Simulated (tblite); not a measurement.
# C3H8 (SMILES CCC) at GFN2-xTB

We compute a geometry optimisation of C3H8. The job is set up through a Python script.

The results are computed with tblite 0.8.0.

10 further runs of the same task are left out: 10 set aside as unsound or not needed.

**What was measured.**

From NIST CCCBDB, for the gas: dipole moment 0.08 D.

The runs below are set against these values where they give the same quantity.

## Step 1: The molecule

C3H8 has 11 atoms, charge 0, and is taken as a singlet. As SMILES, `CCC`. The coordinates come from a PBE0-D4/def2-TZVP relaxation. The run starts from this shape.

Bond lengths: C1–C2 1.519 Å, C2–C3 1.519 Å, C1–H4 1.094 Å, C1–H5 1.094 Å, C1–H6 1.093 Å, C2–H7 1.095 Å, C2–H8 1.095 Å, C3–H9 1.093 Å, C3–H10 1.094 Å, C3–H11 1.094 Å. Some angles: C1–C2–C3 112.7°, C1–C2–H7 109.5°, C1–C2–H8 109.5°, C3–C2–H7 109.5°, C3–C2–H8 109.5°, C2–C1–H4 111.1°, C2–C1–H5 111.1°, C2–C1–H6 111.7°, C2–C3–H9 111.7°, C2–C3–H10 111.0°.

## Step 2: A geometry optimisation at GFN2-xTB

geom.xyz

```xyz
11

C     -0.832500     0.724300    -0.658500
C     -0.124000     0.185100     0.572600
C      0.924300    -0.861400     0.234500
H     -1.340400    -0.077400    -1.202300
H     -0.122300     1.189000    -1.348600
H     -1.581700     1.475200    -0.396800
H      0.347000     1.012100     1.114700
H     -0.861000    -0.244700     1.259400
H      1.423000    -1.237800     1.130800
H      1.692700    -0.448800    -0.425700
H      0.475000    -1.715700    -0.280200
```

job.py

```python
import json
import numpy as np
from tblite.interface import Calculator
from tblite.interface import symbols_to_numbers
from scipy.optimize import minimize

symbols = list(map(str, np.loadtxt("geom.xyz", skiprows=2, usecols=0, dtype=str, ndmin=1)))
numbers = np.array(symbols_to_numbers(symbols))
positions = np.loadtxt("geom.xyz", skiprows=2, usecols=(1, 2, 3), ndmin=2) / 0.529177210903

calculator = Calculator("GFN2-xTB", numbers, positions, charge=0, uhf=0)
calculator.set("verbosity", 0)
calculator.set("accuracy", 0.01)
last, frames, energies, grads = [None], [], [], []

def fun(x):
    calculator.update(x.reshape(-1, 3))
    last[0] = calculator.singlepoint(last[0])
    return float(last[0].get('energy')), last[0].get('gradient').ravel()

def show(x):
    e, g = fun(x)
    frames.append(x.reshape(-1, 3).tolist())
    energies.append(e)
    grads.append(g.reshape(-1, 3).tolist())
    print(f"{len(energies) - 1:4d} {e:16.9f} {np.abs(g).max():12.3e} {np.linalg.norm(g):12.3e}")

print("step      energy/Eh       max grad     grad norm")
show(positions.ravel())
opt = minimize(fun, positions.ravel(), jac=True, method="BFGS", callback=show, options={"gtol": 3e-05, "maxiter": 500})
print("converged:", opt.success, "-", opt.message)
fun(opt.x)
sp = last[0]
final = opt.x.reshape(-1, 3)
print("final geometry (angstrom)")
for s, p in zip(symbols, final * 0.529177210903):
    print(f"{s:<2} {p[0]:12.6f} {p[1]:12.6f} {p[2]:12.6f}")
print(f"E(total): {sp.get('energy'):.8f} Eh")
eps = np.atleast_2d(sp.get("orbital-energies")) * 27.211386
occ = np.atleast_2d(sp.get("orbital-occupations"))
filled = occ.sum(axis=0) if eps.shape[0] == 1 else occ[0]
homo = np.nonzero(filled > 0.5)[0].max()
print(f"HOMO {eps[0, homo]:.4f} eV")
if homo + 1 < eps.shape[1]:
    print(f"LUMO {eps[0, homo + 1]:.4f} eV, gap {eps[0, homo + 1] - eps[0, homo]:.4f} eV")
mu = sp.get("dipole") * 2.541746
print(f"dipole: {np.linalg.norm(mu):.4f} D, components " + " ".join(f"{c:.4f}" for c in mu))
q = sp.get("charges")
print("Charges:", " ".join(f"{s}{i + 1}={c:+.4f}" for i, (s, c) in enumerate(zip(symbols, q))))
out = {k: np.asarray(sp.get(k)).tolist() for k in ("energy", "gradient", "charges", "dipole", "orbital-energies", "orbital-occupations")}
out.update(symbols=symbols, positions=(positions * 0.529177210903).tolist(), final=final.tolist(), frames=frames, step_energies=energies, grads=grads, success=bool(opt.success))
json.dump(out, open("results.json", "w"))
```

Started as:

```bash
$ python job.py
```

Standard output:

```text
step      energy/Eh       max grad     grad norm
   0    -10.500511610    7.316e-03    1.581e-02
   1    -10.500679548    2.097e-03    6.215e-03
   2    -10.500721122    1.176e-03    3.803e-03
   3    -10.500741167    1.314e-03    3.917e-03
   4    -10.500772837    1.628e-03    3.909e-03
   5    -10.500803548    1.100e-03    3.060e-03
   6    -10.500812207    5.369e-04    1.808e-03
   7    -10.500816040    3.106e-04    9.983e-04
   8    -10.500817371    2.933e-04    9.020e-04
   9    -10.500818923    2.793e-04    8.422e-04
  10    -10.500820002    2.652e-04    7.020e-04
  11    -10.500820743    2.658e-04    6.028e-04
  12    -10.500821390    2.747e-04    6.586e-04
  13    -10.500822394    4.732e-04    8.310e-04
  14    -10.500823830    5.730e-04    9.501e-04
  15    -10.500825151    4.248e-04    7.913e-04
  16    -10.500825944    1.884e-04    5.456e-04
  17    -10.500826401    1.509e-04    4.995e-04
  18    -10.500826888    2.751e-04    5.592e-04
  19    -10.500827461    3.384e-04    5.605e-04
  20    -10.500827892    2.266e-04    3.944e-04
  21    -10.500828075    6.306e-05    2.136e-04
  22    -10.500828133    5.326e-05    1.344e-04
  23    -10.500828155    3.662e-05    7.974e-05
  24    -10.500828162    1.846e-05    2.968e-05
converged: True - Optimization terminated successfully.
final geometry (angstrom)
C     -0.828554     0.720155    -0.662063
C     -0.125688     0.187663     0.580556
C      0.922542    -0.860476     0.228019
H     -1.328527    -0.087869    -1.192052
H     -0.110237     1.178956    -1.338292
H     -1.572549     1.466663    -0.393364
H      0.353055     1.015430     1.108685
H     -0.864710    -0.251494     1.254574
H      1.414251    -1.230036     1.125039
H      1.679280    -0.435979    -0.428418
H      0.461237    -1.703113    -0.282783
E(total): -10.50082816 Eh
HOMO -11.5354 eV
LUMO 3.0490 eV, gap 14.5844 eV
dipole: 0.0216 D, components 0.0044 -0.0065 -0.0201
Charges: C1=-0.1021 C2=-0.0473 C3=-0.1021 H4=+0.0336 H5=+0.0336 H6=+0.0308 H7=+0.0278 H8=+0.0278 H9=+0.0308 H10=+0.0336 H11=+0.0336
```

Run time: 0.73 s. Hardware: 1 thread of Intel Xeon at 2.70GHz, shared host.

Step by step:

```tsv
step	energy from the first frame kept (eV)	largest force (eV/Å)
0	0.0000	0.3975
1	-0.0046	0.1184
2	-0.0057	0.0799
3	-0.0062	0.0873
4	-0.0071	0.1053
5	-0.0079	0.0697
6	-0.0082	0.0342
7	-0.0083	0.0206
8	-0.0083	0.0176
9	-0.0084	0.0155
10	-0.0084	0.0158
11	-0.0084	0.0137
12	-0.0084	0.0162
13	-0.0085	0.0262
14	-0.0085	0.0318
15	-0.0085	0.0237
16	-0.0086	0.0134
17	-0.0086	0.0104
18	-0.0086	0.0153
19	-0.0086	0.0189
20	-0.0086	0.0127
21	-0.0086	0.0039
22	-0.0086	0.0037
23	-0.0086	0.0021
24	-0.0086	0.0010
```

After the run. Bond lengths: C1–C2 1.524 Å, C2–C3 1.524 Å, C1–H4 1.088 Å, C1–H5 1.088 Å, C1–H6 1.088 Å, C2–H7 1.092 Å, C2–H8 1.092 Å, C3–H9 1.088 Å, C3–H10 1.088 Å, C3–H11 1.088 Å. Some angles: C1–C2–C3 111.7°, C1–C2–H7 109.4°, C1–C2–H8 109.4°, C3–C2–H7 109.4°, C3–C2–H8 109.4°, C2–C1–H4 110.5°, C2–C1–H5 110.5°, C2–C1–H6 110.7°, C2–C3–H9 110.7°, C2–C3–H10 110.5°.

## Step 3: Summary of results

Level: GFN2-xTB.

| quantity | value |
| --- | --- |
| total energy at the end | -10.50083 Eh |
| dipole moment | 0.02 D |
| HOMO energy | -11.54 eV |
| LUMO energy | 3.05 eV |
| HOMO–LUMO gap | 14.58 eV |

At the final geometry: Bond lengths: C1–C2 1.524 Å, C2–C3 1.524 Å, C1–H4 1.088 Å, C1–H5 1.088 Å, C1–H6 1.088 Å, C2–H7 1.092 Å, C2–H8 1.092 Å, C3–H9 1.088 Å, C3–H10 1.088 Å, C3–H11 1.088 Å. Some angles: C1–C2–C3 111.7°, C1–C2–H7 109.4°, C1–C2–H8 109.4°, C3–C2–H7 109.4°, C3–C2–H8 109.4°, C2–C1–H4 110.5°, C2–C1–H5 110.5°, C2–C1–H6 110.7°, C2–C3–H9 110.7°, C2–C3–H10 110.5°. The optimisation took 24 steps and changed the energy by -0.009 eV. Mulliken charges run from -0.10 on C3 to +0.03 on H5. Experiment gives 0.08 D for the dipole moment (NIST CCCBDB), so the computed value is 0.06 D (73 %) too low.
